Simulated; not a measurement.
Pt (fcc (Cu type)): measured values beside static-lattice DFT from the program (plane waves, PAW), each functional on its own relaxed cell.

Basis and source of the measured values:
- a, V: static lattice; 0 K; static lattice: zero-point anharmonic expansion removed; as given in Daniel Mejia-Rodriguez, S. B. Trickey, Physical review. B. (2018), arXiv:1807.09216

| quantity | measured | LDA | PBE | PBE+D3(BJ) | PBEsol | r²SCAN | r²SCAN+D4 |
|---|---|---|---|---|---|---|---|
| a (Å) | [?] | 3.894 | 3.970 | 3.928 | 3.918 | 3.940 | 3.929 |
| V (Å³/atom) | [?] | 14.76 | 15.64 | 15.16 | 15.04 | 15.29 | 15.17 |

Task: What belongs in the gaps?

Result: 
- a (Å), measured: 3.913
- V (Å³/atom), measured: 14.98

Errors where the measurement is reduced to the static lattice: a: LDA -0.5 %, PBE 1.5 %, PBE+D3(BJ) 0.4 %, PBEsol 0.1 %, r²SCAN 0.7 %, r²SCAN+D4 0.4 %; V: LDA -1.5 %, PBE 4.4 %, PBE+D3(BJ) 1.2 %, PBEsol 0.4 %, r²SCAN 2.1 %, r²SCAN+D4 1.3 %.

All cells were relaxed under the symmetry of their starts (and spin orders); stability against distortions was not tested throughout. Rows with no word on spin ran without spin polarisation. Spin–orbit coupling is left out wherever it is not named.

Potentials: the earlier of the program's two PAW sets. The files were generated under PBE; for other functionals the program regenerates the frozen cores, and for LDA and PBEsol the local potential too.

The program is a plane-wave DFT code.
